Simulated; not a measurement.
# LiH2+ (triplet): trial inputs and their diagnosis at scale of all distances = 1.287

1 input is run for LiH2+ (triplet) as typed; the log has to tell whether the result can be used and what must change.

The runs use an electronic-structure code, Gaussian basis; the settings change from run to run.

22 further runs of the same task are left out: 20 that didn't finish, 2 set aside as unsound or not needed. Runs told in other sessions of the task aren't counted.

## 1. The system

The geometry derives from a PBE0/def2-TZVP stationary point (not a proven minimum). All distances are scaled together.

3 atoms, charge 1, spin multiplicity 3.

Atoms are counted from 1 here; the program's logs count them from 0.

No contacts short enough for the rule that draws bonds.

## 2. Input 1

in.yaml

```yaml
crystal:
  periodic: [false, false, false]
  atoms:
    - {symbol: Li, position_ang: [0.000000, 0.000000, 0.000000]}
    - {symbol: H, position_ang: [0.000000, 0.000000, -2.924889]}
    - {symbol: H, position_ang: [0.000000, 0.000000, 2.924889]}
basis:
  gaussian: {orbitals: def2-mTZVP}
total_charge: 1
magnetization: {spin_polarized: false, initial_magnetization: 2}
correlation: {active_space: {window: {electrons: 4, orbitals: 4}, states: [{multiplicity: 3, irrep: 12, weights: [1]}]}}
```

On the command line:

```
> dft run in.yaml --threads 1 --pin off --events-out ev --progress --plain --max-ram 2393MiB
```

Output:

```text
Functional definition: HF
  name "HF"
  cite "Fock, Z. Phys. 61, 126 (1930) doi:10.1007/BF01340294"
  parent pbe
  exchange = exact_x
  correlation = 0
233 factors; integrals over basis functions are off by at most 2.0e-7 eV
mean field evaluation 1: about -223.5994 eV, gradient 5.3e0 eV
mean field evaluation 2: about -223.5996 eV, gradient 5.3e0 eV
mean field evaluation 4: about -224.1642 eV, gradient 6.3e-1 eV
mean field evaluation 8: about -224.1725 eV, gradient 5.1e-4 eV
mean field -224.17248171 eV, -8.2381867534 hartree, gradient 1.1e-6 eV, S^2 2.000000; 0 other end points of the search recorded, 0 dependent functions left out
reference -224.17248171 eV, -8.2381867534 hartree; 3, 1 occupied and 11, 13 virtual orbitals, 233 factors
Error: the irrep 12 is not accepted for these orbitals, which take Ag, B3u, B2u, B1g, B1u, B2g, B3g, Au, or 1 to 8
```

Run time: 0.06 s. Hardware: 1 thread of Arm Neoverse V2, shared host.

Diagnosis: The run stopped with an error. The symmetry label isn't among those of the (sub)group in which the program labels its orbitals. Fix: name an irrep that the log lists.

## 3. How the runs ended

| input | level | ended | cause | time |
| --- | --- | --- | --- | --- |
| 1 | CASSCF(4,4)/def2-mTZVP | stopped by an error | the symmetry label isn't among those of the (sub)group in which the program labels its orbitals | 0.06 s |

1 stopped by an error.
